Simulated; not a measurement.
With PBE (plane waves, PAW), ZrCl2 in the trigonal phase (R3m; Zr on 3a, Cl on 3a, Cl on 3a) relaxes to a = 3.414 Å, c = 22.523 Å. Zr has 6 nearest neighbours from 2.61 Å (trigonal prismatic); Cl on 3a has 3 nearest neighbours from 2.61 Å (trigonal pyramidal); Cl on 3a has 3 nearest neighbours from 2.61 Å (trigonal pyramidal). Its formation energy from the elements is -1.68 eV/atom, with no fitted shifts.

It is gapped at this level: 0.90 eV (indirect).

Measured, for comparison: ΔH_f (eV/atom) -1.49 [room temperature; 298 K; sources disagree; as given in Amanda Wang, Ryan Kingsbury, Matthew McDermott et al., Scientific Reports (2021), doi:10.1038/s41598-021-94550-5] against -1.68. The calculation is for a static lattice.

The first step of the workflow began from a Materials Project structure, measured or hypothetical; the Crystallography Open Database files this formula in space group No. 160, but the cells were not matched. Whether it is the stable phase at ambient conditions was not checked. Symmetry was held in the PBE relaxation; whether a distortion lowers the energy is not shown. The run is not spin-polarised. The volume lies over 15 % above that of the usual cell of this phase: another minimum, or an error of the functional. A crystal of weakly bound layers computed without a dispersion correction: the cell and the soft elastic constants depend strongly on that. The references are the lowest solids computed at this level, not always the standard phases (solids in place of the gases). Spin–orbit coupling is left out wherever it is not named.

Potentials: the later of the program's two PAW sets.
